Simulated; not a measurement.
# CH2N (quartet): correlated methods under varied settings at a displaced geometry (v1)

What do other methods and options give for CH2N (quartet) at this geometry, and how long do they take?

Program: an electronic-structure code, Gaussian basis. Level of theory: the settings change from run to run. These are calculated values, not measurements.

29 further runs of the same task are left out: 10 that didn't finish, 19 set aside as unsound or not needed.

**1. The geometry**

The geometry is a PBE0/def2-TZVP stationary point (not a proven minimum) with its atoms shifted at random (size 0.040 Å).

4 atoms, charge 0, spin multiplicity 4.

Atoms are counted from 1 here; the program's logs count them from 0.

Bond lengths: N1–C2 1.494 Å, C2–H3 1.047 Å, C2–H4 1.106 Å. Angles: N1–C2–H3 120.3°, N1–C2–H4 115.3°, H3–C2–H4 113.5°.

As a file:

```tsv
atom	x (Å)	y (Å)	z (Å)
N1	-0.0308	0.0061	0.7831
C2	0.0706	-0.0101	-0.7072
H3	-0.1552	-0.8809	-1.2427
H4	-0.2580	0.9166	-1.2129
```

**2. BCCD(T) on ROHF/cc-pVDZ**

in.yaml

```yaml
crystal:
  periodic: [false, false, false]
  atoms:
    - {symbol: N, position_ang: [-0.030838, 0.006072, 0.783106]}
    - {symbol: C, position_ang: [0.070644, -0.010073, -0.707165]}
    - {symbol: H, position_ang: [-0.155247, -0.880948, -1.242741]}
    - {symbol: H, position_ang: [-0.258025, 0.916607, -1.212941]}
basis:
  gaussian: {orbitals: cc-pVDZ}
magnetization: {spin_polarized: false, initial_magnetization: 3}
correlation: {method: bccd_t, electrons: all}
output: {forces: true}
```

Run with:

```console
> dft run in.yaml --threads 1 --pin off --events-out ev --progress --plain --max-ram 2393MiB
```

Output:

```text
Functional definition: HF
  name "HF"
  cite "Fock, Z. Phys. 61, 126 (1930) doi:10.1007/BF01340294"
  parent pbe
  exchange = exact_x
  correlation = 0
354 factors; integrals over basis functions are off by at most 1.2e-3 eV
mean field evaluation 1: about -2538.6384 eV, gradient 1.3e1 eV
mean field evaluation 2: about -2538.6390 eV, gradient 1.3e1 eV
mean field evaluation 4: about -2539.9009 eV, gradient 9.2e-1 eV
mean field evaluation 8: about -2539.9097 eV, gradient 4.5e-3 eV
mean field evaluation 16: about -2539.9086 eV, gradient 1.6e-1 eV
mean field evaluation 32: about -2537.0931 eV, gradient 1.0e-3 eV
mean field -2539.90971523 eV, -93.3399604221 hartree, gradient 3.7e-6 eV, S^2 3.750000; 1 other end points of the search recorded, 0 dependent functions left out
determinant -2539.90971523 eV, -93.3399604221 hartree, with singles and doubles -2546.83945135 eV, -93.5946235275 hartree
determinant -2537.09311203 eV, -93.2364521634 hartree, with singles and doubles -2544.40752208 eV, -93.5052517752 hartree
reference -2539.90971523 eV, -93.3399604221 hartree; 9, 6 occupied and 29, 32 virtual orbitals, 354 factors
second order -5.83787917 eV of doubles, -0.15892359 eV of singles
cycle   1  -6.92819568 eV  change    1.5e-3 eV  update   2.7e-3
cycle   2  -6.92709833 eV  change    1.1e-3 eV  update   9.7e-4
cycle   3  -6.92635027 eV  change    7.5e-4 eV  update   6.0e-4
cycle   4  -6.92619117 eV  change    1.6e-4 eV  update   3.6e-4
cycle   5  -6.92626567 eV  change   -7.5e-5 eV  update   2.5e-4
cycle   6  -6.92630270 eV  change   -3.7e-5 eV  update   1.4e-4
cycle   7  -6.92630810 eV  change   -5.4e-6 eV  update   6.2e-5
cycle   8  -6.92630344 eV  change    4.7e-6 eV  update   2.6e-5
cycle   9  -6.92629449 eV  change    9.0e-6 eV  update   8.8e-6
cycle  10  -6.92629257 eV  change    1.9e-6 eV  update   3.3e-6
cycle  11  -6.92629208 eV  change    4.9e-7 eV  update   1.3e-6
cycle  12  -6.92629190 eV  change    1.8e-7 eV  update   5.5e-7
perturbative correction -0.14652152 eV, -0.0053845664 hartree
the calculation of the forces begins
Total energy: -2546.98252865 eV, -93.5998815210 hartree
Atom 0 at    -0.030838     0.006072     0.783106 Å, force    -0.088659    -0.138082     0.410741 eV/Å
Atom 1 at     0.070644    -0.010073    -0.707165 Å, force     0.453348     2.146158     0.157786 eV/Å
Atom 2 at    -0.155247    -0.880948    -1.242741 Å, force    -0.448129    -2.022314    -0.773457 eV/Å
Atom 3 at    -0.258025     0.916607    -1.212941 Å, force     0.083440     0.014238     0.204930 eV/Å
Dipole moment:    -0.054867    -0.010837    -0.328742 e Å
```

Wall time 4.7 s (1 thread of Arm Neoverse V2, shared host).

From the report: correlation -7.0728 eV; largest double amplitude 0.03.

**3. MP2 on ROHF/cc-pVDZ**

in.yaml, as its differences from that of step 2:

```diff
@@ -10,3 +10,3 @@
 magnetization: {spin_polarized: false, initial_magnetization: 3}
-correlation: {method: bccd_t, electrons: all}
+correlation: {method: mp2, electrons: outside_noble_gas}
 output: {forces: true}
```

Launched as before.

Output:

```text
Functional definition: HF
  name "HF"
  cite "Fock, Z. Phys. 61, 126 (1930) doi:10.1007/BF01340294"
  parent pbe
  exchange = exact_x
  correlation = 0
354 factors; integrals over basis functions are off by at most 1.2e-3 eV
mean field evaluation 1: about -2538.6384 eV, gradient 1.3e1 eV
mean field evaluation 2: about -2538.6390 eV, gradient 1.3e1 eV
mean field evaluation 4: about -2539.9009 eV, gradient 9.2e-1 eV
mean field evaluation 8: about -2539.9097 eV, gradient 4.5e-3 eV
mean field -2539.90971523 eV, -93.3399604221 hartree, gradient 3.7e-6 eV, S^2 3.750000; 0 other end points of the search recorded, 0 dependent functions left out
mean field evaluation 16: about -2540.1417 eV, gradient 5.5e-1 eV
2 core orbitals not correlated: weight in the atoms' cores, before any rotation towards them, 1.000 or more for the frozen orbitals, at most 0.000 for the correlated occupied ones
reference -2539.90971523 eV, -93.3399604221 hartree; 7, 4 occupied and 29, 32 virtual orbitals, 354 factors
second order -5.72529127 eV of doubles, -0.15687196 eV of singles
the calculation of the forces begins
Total energy: -2545.79187845 eV, -93.5561259335 hartree
Atom 0 at    -0.030838     0.006072     0.783106 Å, force    -0.076003    -0.146326     0.083708 eV/Å
Atom 1 at     0.070644    -0.010073    -0.707165 Å, force     0.375452     2.186027     0.312050 eV/Å
Atom 2 at    -0.155247    -0.880948    -1.242741 Å, force    -0.426055    -1.927454    -0.687820 eV/Å
Atom 3 at    -0.258025     0.916607    -1.212941 Å, force     0.126606    -0.112247     0.292062 eV/Å
Dipole moment:    -0.057226    -0.010276    -0.335886 e Å
```

It took 0.33 s on 1 thread of Arm Neoverse V2, shared host.

**4. HF/cc-pVDZ**

in.yaml, as its differences from that of step 3:

```diff
@@ -9,4 +9,6 @@
   gaussian: {orbitals: cc-pVDZ}
-magnetization: {spin_polarized: false, initial_magnetization: 3}
-correlation: {method: mp2, electrons: outside_noble_gas}
-output: {forces: true}
+magnetization: {spin_polarized: true, initial_magnetization: 3}
+hamiltonian: {xc: hf}
+accuracy: high
+scf: {lower_state_search: off}
+output: {orbitals: {seedname: orbitals}}
```

Launched as before.

Output:

```text
Functional definition: HF
  name "HF"
  cite "Fock, Z. Phys. 61, 126 (1930) doi:10.1007/BF01340294"
  parent pbe
  exchange = exact_x
  correlation = 0
these checks for a lower state are left out or cut short: stability, starts, cluster_reference, orbital_swaps, neighbouring_geometries, increment
813 factors; integrals over basis functions are off by at most 2.8e-9 eV
mean field evaluation 1: about -2538.9671 eV, gradient 1.1e1 eV
mean field evaluation 2: about -2538.9678 eV, gradient 1.1e1 eV
mean field evaluation 4: about -2540.1219 eV, gradient 1.1e0 eV
mean field evaluation 8: about -2540.1527 eV, gradient 2.3e-1 eV
mean field -2540.15641848 eV, -93.3490265993 hartree, gradient 2.5e-8 eV, S^2 3.767148; 0 other end points of the search recorded, 0 dependent functions left out
reference -2540.15641848 eV, -93.3490265993 hartree; 9, 6 occupied and 29, 32 virtual orbitals, 813 factors
Total energy: -2540.15641848 eV, -93.3490265993 hartree
Checks for a lower state left out: stability, starts, cluster_reference, orbital_swaps, neighbouring_geometries, increment
```

Wall time 0.24 s (1 thread of Arm Neoverse V2, shared host).

From the report: ⟨S²⟩ of the determinant 3.767 (pure quartet: 3.75).

**5. MP2 on ROHF/6-31++G****

in.yaml, as its differences from that of step 4:

```diff
@@ -8,7 +8,5 @@
 basis:
-  gaussian: {orbitals: cc-pVDZ}
-magnetization: {spin_polarized: true, initial_magnetization: 3}
-hamiltonian: {xc: hf}
+  gaussian: {orbitals: "6-31++G**"}
+magnetization: {spin_polarized: false, initial_magnetization: 3}
+correlation: {method: mp2, electrons: valence}
 accuracy: high
-scf: {lower_state_search: off}
-output: {orbitals: {seedname: orbitals}}
```

The command is unchanged.

Output:

```text
Functional definition: HF
  name "HF"
  cite "Fock, Z. Phys. 61, 126 (1930) doi:10.1007/BF01340294"
  parent pbe
  exchange = exact_x
  correlation = 0
1018 factors; integrals over basis functions are off by at most 3.1e-9 eV
mean field evaluation 1: about -2538.4224 eV, gradient 1.4e1 eV
mean field evaluation 2: about -2538.4233 eV, gradient 1.4e1 eV
mean field evaluation 4: about -2539.8520 eV, gradient 1.3e0 eV
mean field evaluation 8: about -2539.8778 eV, gradient 1.8e-1 eV
mean field -2539.87905758 eV, -93.3388337741 hartree, gradient 2.6e-8 eV, S^2 3.750000; 0 other end points of the search recorded, 0 dependent functions left out
mean field evaluation 16: about -2538.7763 eV, gradient 1.2e1 eV
2 core orbitals not correlated: weight in the atoms' cores, before any rotation towards them, 1.000 or more for the frozen orbitals, at most 0.000 for the correlated occupied ones
reference -2539.87905758 eV, -93.3388337741 hartree; 7, 4 occupied and 41, 44 virtual orbitals, 1018 factors
second order -5.88666486 eV of doubles, -0.15984671 eV of singles
Total energy: -2545.92556915 eV, -93.5610389759 hartree
```

Wall time 0.57 s (1 thread of Arm Neoverse V2, shared host).

**6. CCSD/6-31G***

in.yaml, as its differences from that of step 5:

```diff
@@ -8,5 +8,7 @@
 basis:
-  gaussian: {orbitals: "6-31++G**"}
+  gaussian: {orbitals: "6-31G*"}
 magnetization: {spin_polarized: false, initial_magnetization: 3}
-correlation: {method: mp2, electrons: valence}
+hamiltonian: {xc: {name: B3LYP}}
+correlation: {method: ccsd, electrons: valence}
 accuracy: high
+output: {forces: true}
```

The command is unchanged.

Output:

```text
Functional definition: B3LYP
  name "B3LYP"
  cite "Stephens, Devlin, Chabalowski & Frisch, J. Phys. Chem. 98, 11623 (1994) doi:10.1021/j100096a001"
  cite "Becke, Phys. Rev. A 38, 3098 (1988) doi:10.1103/PhysRevA.38.3098"
  cite "Lee, Yang & Parr, Phys. Rev. B 37, 785 (1988) doi:10.1103/PhysRevB.37.785"
  cite "Vosko, Wilk & Nusair, Can. J. Phys. 58, 1200 (1980) doi:10.1139/p80-159"
  parameter a0 = 0.2
  parameter ax = 0.72
  parameter ac = 0.81
  exchange = (1 - a0 - ax)*slater_x + ax*b88_x + a0*exact_x
  correlation = (1 - ac)*vwn_rpa_c + ac*lyp_c
695 factors; integrals over basis functions are off by at most 3.3e-9 eV
mean field evaluation 1: about -2552.4193 eV, gradient 1.9e1 eV
mean field evaluation 2: about -2552.4170 eV, gradient 1.9e1 eV
mean field evaluation 4: about -2553.4340 eV, gradient 1.7e0 eV
mean field evaluation 8: about -2553.4423 eV, gradient 1.6e-2 eV
mean field evaluation 16: about -2553.4423 eV, gradient 4.6e-6 eV
mean field -2553.44233483 eV, -93.8372750197 hartree, gradient 1.4e-8 eV, S^2 3.750000; 0 other end points of the search recorded, 0 dependent functions left out
mean field evaluation 32: about -2539.9348 eV, gradient 8.8e-3 eV
2 core orbitals not correlated: weight in the atoms' cores, before any rotation towards them, 1.000 or more for the frozen orbitals, at most 0.000 for the correlated occupied ones
reference -2539.43396388 eV, -93.3224768825 hartree; 7, 4 occupied and 25, 28 virtual orbitals, 695 factors
second order -5.67108571 eV of doubles, -0.31697377 eV of singles
cycle   1  -6.48669370 eV  change   -5.0e-1 eV  update   5.1e-2
cycle   2  -6.66898575 eV  change   -1.8e-1 eV  update   1.8e-2
cycle   3  -6.71250641 eV  change   -4.4e-2 eV  update   7.9e-3
cycle   4  -6.71772609 eV  change   -5.2e-3 eV  update   3.8e-3
cycle   5  -6.71828395 eV  change   -5.6e-4 eV  update   1.5e-3
cycle   6  -6.71867881 eV  change   -3.9e-4 eV  update   6.8e-4
cycle   7  -6.71881681 eV  change   -1.4e-4 eV  update   4.2e-4
cycle   8  -6.71877497 eV  change    4.2e-5 eV  update   2.7e-4
cycle   9  -6.71878492 eV  change   -1.0e-5 eV  update   1.6e-4
cycle  10  -6.71881609 eV  change   -3.1e-5 eV  update   7.2e-5
cycle  11  -6.71881871 eV  change   -2.6e-6 eV  update   2.5e-5
cycle  12  -6.71881621 eV  change    2.5e-6 eV  update   8.4e-6
cycle  13  -6.71881061 eV  change    5.6e-6 eV  update   3.1e-6
cycle  14  -6.71881016 eV  change    4.5e-7 eV  update   1.3e-6
cycle  15  -6.71880972 eV  change    4.4e-7 eV  update   6.4e-7
cycle  16  -6.71880961 eV  change    1.0e-7 eV  update   3.5e-7
cycle  17  -6.71880962 eV  change   -1.1e-8 eV  update   1.9e-7
cycle  18  -6.71880956 eV  change    6.6e-8 eV  update   1.0e-7
cycle  19  -6.71880956 eV  change   -6.7e-9 eV  update   4.9e-8
cycle  20  -6.71880954 eV  change    2.4e-8 eV  update   2.5e-8
cycle  21  -6.71880954 eV  change   -2.3e-9 eV  update   1.7e-8
cycle  22  -6.71880926 eV  change    2.8e-7 eV  update   6.2e-8
cycle  23  -6.71880921 eV  change    4.7e-8 eV  update   2.2e-8
cycle  24  -6.71880920 eV  change    1.2e-8 eV  update   8.4e-9
cycle  25  -6.71880920 eV  change    1.1e-9 eV  update   4.0e-9
cycle  26  -6.71880920 eV  change    2.7e-9 eV  update   1.5e-9
cycle  27  -6.71880920 eV  change   7.3e-10 eV  update  6.1e-10
the calculation of the forces begins
Total energy: -2546.15277308 eV, -93.5693885663 hartree
Atom 0 at    -0.030838     0.006072     0.783106 Å, force    -0.076490    -0.151535     0.192942 eV/Å
Atom 1 at     0.070644    -0.010073    -0.707165 Å, force     0.213211     2.088449    -0.081975 eV/Å
Atom 2 at    -0.155247    -0.880948    -1.242741 Å, force    -0.338835    -1.662209    -0.502386 eV/Å
Atom 3 at    -0.258025     0.916607    -1.212941 Å, force     0.202114    -0.274705     0.391418 eV/Å
Dipole moment:    -0.061766    -0.011791    -0.364237 e Å
```

It took 6.5 s on 1 thread of Arm Neoverse V2, shared host.

From the report: correlation -6.7188 eV; T1 0.018; largest double amplitude 0.03. The orbitals are Kohn-Sham ones, so correlation energy and T1 don't compare with those on Hartree-Fock orbitals.

**7. CCSDT on UHF/cc-pVDZ**

in.yaml

```yaml
crystal:
  periodic: [false, false, false]
  atoms:
    - {symbol: N, position_ang: [-0.030838, 0.006072, 0.783106]}
    - {symbol: C, position_ang: [0.070644, -0.010073, -0.707165]}
    - {symbol: H, position_ang: [-0.155247, -0.880948, -1.242741]}
    - {symbol: H, position_ang: [-0.258025, 0.916607, -1.212941]}
basis:
  gaussian: {orbitals: cc-pVDZ, point_charges: [{charge: -0.50, position_ang: [4.854, 0.578, -0.479]}]}
magnetization: {spin_polarized: true, initial_magnetization: 3}
correlation: {method: ccsdt, electrons: valence}
scf: {lower_state_search: off}
```

Same command.

Output:

```text
Functional definition: HF
  name "HF"
  cite "Fock, Z. Phys. 61, 126 (1930) doi:10.1007/BF01340294"
  parent pbe
  exchange = exact_x
  correlation = 0
these checks for a lower state are left out or cut short: stability, starts, cluster_reference, orbital_swaps, neighbouring_geometries, increment
705 factors; integrals over basis functions are off by at most 1.4e-7 eV
mean field evaluation 1: about -2538.9693 eV, gradient 1.1e1 eV
mean field evaluation 2: about -2538.9700 eV, gradient 1.1e1 eV
mean field evaluation 4: about -2540.1202 eV, gradient 1.0e0 eV
mean field evaluation 8: about -2540.1479 eV, gradient 2.1e-1 eV
mean field -2540.15105839 eV, -93.3488296195 hartree, gradient 9.2e-6 eV, S^2 3.767168; 0 other end points of the search recorded, 0 dependent functions left out
2 core orbitals not correlated: weight in the atoms' cores, before any rotation towards them, 1.000 or more for the frozen orbitals, at most 0.000 for the correlated occupied ones
reference -2540.15105839 eV, -93.3488296195 hartree; 7, 4 occupied and 29, 32 virtual orbitals, 705 factors
second order -5.62156236 eV of doubles, -0.00000000 eV of singles
cycle   1  -6.31359277 eV  change   -6.9e-1 eV  update   5.9e-2
cycle   2  -6.66967417 eV  change   -3.6e-1 eV  update   2.5e-2
cycle   3  -6.73717285 eV  change   -6.7e-2 eV  update   1.3e-2
cycle   4  -6.73473234 eV  change    2.4e-3 eV  update   6.2e-3
cycle   5  -6.73936686 eV  change   -4.6e-3 eV  update   3.0e-3
cycle   6  -6.74118105 eV  change   -1.8e-3 eV  update   1.6e-3
cycle   7  -6.74104069 eV  change    1.4e-4 eV  update   9.2e-4
cycle   8  -6.74170346 eV  change   -6.6e-4 eV  update   5.6e-4
cycle   9  -6.74169013 eV  change    1.3e-5 eV  update   3.5e-4
cycle  10  -6.74135736 eV  change    3.3e-4 eV  update   2.2e-4
cycle  11  -6.74152271 eV  change   -1.7e-4 eV  update   1.2e-4
cycle  12  -6.74155114 eV  change   -2.8e-5 eV  update   7.2e-5
cycle  13  -6.74158743 eV  change   -3.6e-5 eV  update   2.9e-5
cycle  14  -6.74157484 eV  change    1.3e-5 eV  update   1.6e-5
cycle  15  -6.74155987 eV  change    1.5e-5 eV  update   6.8e-6
cycle  16  -6.74155733 eV  change    2.5e-6 eV  update   3.3e-6
cycle  17  -6.74155752 eV  change   -1.9e-7 eV  update   1.6e-6
cycle  18  -6.74155766 eV  change   -1.4e-7 eV  update   8.2e-7
Total energy: -2546.89261605 eV, -93.5965772939 hartree
Checks for a lower state left out: stability, starts, cluster_reference, orbital_swaps, neighbouring_geometries, increment
```

Run time: 17 s. Hardware: 1 thread of Arm Neoverse V2, shared host.

From the report: ⟨S²⟩ of the determinant 3.767 (pure quartet: 3.75); correlation -6.7416 eV; T1 0.013; largest double amplitude 0.03.

**8. All runs side by side**

Where basis and cores are those of an earlier UCCSDT(Q)/cc-pVDZ run (-2546.9080 eV), and the state is the same kind, the miss against it is given.

```tsv
level	correlated	functions	energy (eV)	from UCCSDT(Q) (meV)	time
BCCD(T) on ROHF/cc-pVDZ	all	38	-2546.9825		4.7 s
MP2 on ROHF/cc-pVDZ	outside noble gas	38	-2545.7919	1116.1	0.33 s
HF/cc-pVDZ		38	-2540.1564	6751.6	0.24 s
MP2 on ROHF/6-31++G**	valence	50	-2545.9256		0.57 s
CCSD/6-31G* (on B3LYP orbitals)	valence	34	-2546.1528		6.5 s
CCSDT on UHF/cc-pVDZ (beside a point charge)	valence	38	-2546.8926		17 s
```

**9. Results**

| quantity | value |
| --- | --- |
| runs | 6 |
| quickest | HF/cc-pVDZ, 0.24 s |
| slowest | CCSDT on UHF/cc-pVDZ (beside a point charge), 17 s |

Total energies in different bases, with other cores or another treatment of relativity can't be set against each other. CCSDT on UHF/cc-pVDZ (beside a point charge) took 69 times as long as HF/cc-pVDZ; the jobs differ in more than the method. Hartree-Fock, CASSCF and CASCI lack dynamic correlation by design.
